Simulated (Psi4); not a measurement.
**CAM-B3LYP/cc-pVTZ run of CS (carbon monosulfide)**

What is the vertical singlet–triplet gap of CS (carbon monosulfide) at CAM-B3LYP/cc-pVTZ? 

Program for the calculation: Psi4 1.11.

7 further runs of the same task are left out: 5 that didn't finish, 2 set aside as unsound or not needed.

**The experiment to reproduce.**

NIST CCCBDB quotes, for the gas: dipole moment 1.98 D.

How close the calculation comes is told below.

## (1) The structure to begin with

The species is CS (2 atoms), meant as a singlet with charge 0. SMILES: `[C-]#[S+]`. Geometry: the measured bond length.

Bond lengths: C1–S2 1.535 Å.

## (2) Energy and gradient at CAM-B3LYP/cc-pVTZ

File cs.dat:

```
memory 1.6 GB

molecule m {
  0 1
  C      0.000000     0.000000     0.000000
  S      0.000000     0.000000     1.534941
  symmetry c1
}

set basis cc-pVTZ
set puream true
set e_convergence 1e-09
set d_convergence 1e-08
set scf_type pk
set dft_radial_points 99
set dft_spherical_points 590

e, wfn = gradient("cam-b3lyp", return_wfn=True)
oeprop(wfn, "MAYER_INDICES", "LOWDIN_CHARGES", "WIBERG_LOWDIN_INDICES", title="CAM-B3LYP")
```

Run with:

```
$ psi4 cs.dat cs.out -n 1
```

cs.out:

```text
[...]
  Running in c1 symmetry.
[...]
  Nuclear repulsion =   33.096394079199136
[...]
  Multiplicity = 1
[...]
  Nalpha       = 11
  Nbeta        = 11
[...]
    Number of basis functions: 64
[...]
   @RKS iter   1:  -436.15320436727518   -4.04767e-01   5.85879e-03 DIIS/ADIIS
[...]
   @RKS iter  10:  -436.22711657418421   -4.54747e-13   2.73519e-09 DIIS
[...]
    Orbital Energies [Eh]
    ---------------------
    Doubly Occupied:
       1A    -89.010046     2A    -10.351837     3A     -8.067184
       4A     -6.028255     5A     -6.028255     6A     -6.027334
       7A     -0.920203     8A     -0.593166     9A     -0.417763
      10A     -0.417763    11A     -0.380043
[...]
  @RKS Final Energy:  -436.22711657418421
   => Energetics <=
    Nuclear Repulsion Energy =             33.0963940791991362
    One-Electron Energy =                -665.9264517302480044
    Two-Electron Energy =                 220.0902997209641399
    DFT Exchange-Correlation Energy =     -23.4873586440994906
    Empirical Dispersion Energy =           0.0000000000000000
    VV10 Nonlocal Energy =                  0.0000000000000000
    Total Energy =                       -436.2271165741842083
[...]
 Multipole Moments:
 ------------------------------------------------------------------------------------
     Multipole            Electronic (a.u.)      Nuclear  (a.u.)        Total (a.u.)
 ------------------------------------------------------------------------------------
 L = 1.  Multiply by 2.5417464519 to convert [e a0] to [Debye]
 Dipole X            :         -0.0000000            0.0000000           -0.0000000
 Dipole Y            :         -0.0000000            0.0000000           -0.0000000
 Dipole Z            :          0.7282510            0.0110540            0.7393050
 Magnitude           :                                                    0.7393050
[...]
  -Total Gradient:
     Atom            X                  Y                   Z
    ------   -----------------  -----------------  -----------------
       1       -0.000000000000     0.000000000000    -0.011215579799
       2       -0.000000000000     0.000000000000     0.011215660574
[...]
```

Run time: 11 s. Hardware: 1 thread of Intel Xeon 6975P-C (Granite Rapids), shared host; peak memory 0.65 GiB.

## (3) The triplet: a single-point energy at UCAM-B3LYP/cc-pVTZ

File input.in:

```
memory 1.6 GB

molecule mol {
  0 3
  C      0.000000     0.000000     0.000000
  S      0.000000     0.000000     1.534941
  symmetry c1
  no_reorient
  no_com
}

set {
  basis                cc-pVTZ
  reference            uks
  puream               true
  e_convergence        1e-09
  d_convergence        1e-08
  scf_type             pk
  dft_radial_points    99
  dft_spherical_points 590
  maxiter              200
}

e_tot, wfn = energy("cam-b3lyp", return_wfn=True)
oeprop(wfn, "MAYER_INDICES", "QUADRUPOLE", "LOWDIN_CHARGES", title="CAM-B3LYP")
```

Run with:

```
$ psi4 input.in input.out -n 1
```

input.out:

```text
[...]
  Running in c1 symmetry.
[...]
  Nuclear repulsion =   33.096394079199136
[...]
  Multiplicity = 3
[...]
  Nalpha       = 12
  Nbeta        = 10
[...]
    Number of basis functions: 64
[...]
   @UKS iter   1:  -436.05707798730566   -3.08640e-01   4.71865e-03 ADIIS/DIIS
[...]
   @UKS iter  14:  -436.10519175843064   -1.59162e-12   3.45323e-09 DIIS
[...]
   @S^2 Observed:                2.029389020E+00
[...]
    Orbital Energies [Eh]
    ---------------------
    Alpha Occupied:
       1A    -89.006114     2A    -10.365510     3A     -8.058665
       4A     -6.024283     5A     -6.019644     6A     -6.017078
       7A     -0.922127     8A     -0.620122     9A     -0.457338
      10A     -0.442763    11A     -0.416896    12A     -0.245105
    Alpha Virtual:
      13A     -0.056856    14A      0.133294    15A      0.264063
      16A      0.302998    17A      0.307111    18A      0.327879
      19A      0.386440    20A      0.390352    21A      0.390549
      22A      0.394924    23A      0.403129    24A      0.482545
      25A      0.492706    26A      0.652798    27A      0.759872
[...]
  @UKS Final Energy:  -436.10519175843064
   => Energetics <=
    Nuclear Repulsion Energy =             33.0963940791991362
    One-Electron Energy =                -665.8977615021368592
    Two-Electron Energy =                 220.2063660753185559
    DFT Exchange-Correlation Energy =     -23.5101904108114930
    Empirical Dispersion Energy =           0.0000000000000000
    VV10 Nonlocal Energy =                  0.0000000000000000
    Total Energy =                       -436.1051917584306352
[...]
 Multipole Moments:
 ------------------------------------------------------------------------------------
     Multipole            Electronic (a.u.)      Nuclear  (a.u.)        Total (a.u.)
 ------------------------------------------------------------------------------------
 L = 1.  Multiply by 2.5417464519 to convert [e a0] to [Debye]
 Dipole X            :          0.0000000            0.0000000            0.0000000
 Dipole Y            :         -0.0000000            0.0000000           -0.0000000
 Dipole Z            :        -46.4268497           46.4098897           -0.0169600
 Magnitude           :                                                    0.0169600
 L = 2.  Multiply by 1.3450342976 to convert [e a0^2] to [Debye ang]
 Quadrupole XX       :        -14.8944121            0.0000000          -14.8944121
 Quadrupole XY       :          0.0420035            0.0000000            0.0420035
[...]
```

Wall time 9.6 s (1 thread of Intel Xeon 6975P-C (Granite Rapids), shared host); peak memory 0.65 GiB.

## (4) Results

Level: CAM-B3LYP/cc-pVTZ.

| quantity | value |
| --- | --- |
| singlet: total energy | -436.22712 Eh |
| singlet: dipole moment | 1.88 D |
| singlet: HOMO energy | -10.34 eV |
| singlet: LUMO energy | -1.03 eV |
| singlet: HOMO–LUMO gap | 9.31 eV |
| singlet: largest force on an atom | 0.577 eV/Å |
| triplet: total energy | -436.10519 Eh |
| triplet: dipole moment | 0.04 D |
| triplet: HOMO energy (highest over α and β) | -6.67 eV |
| triplet: LUMO energy (lowest over α and β) | -4.17 eV |
| triplet: ⟨S²⟩ | 2.029 |
| vertical energy of the triplet above the singlet | 3.318 eV |

In words: At this shape the triplet lies 3.32 eV (77 kcal/mol) above the singlet. The largest force (singlet) is 0.58 eV/Å: the shape isn't a stationary point for this species at this level. At CAM-B3LYP/cc-pVTZ: The measured dipole moment is 1.98 D (NIST CCCBDB); the computed value is 0.10 D (5 %) too low.
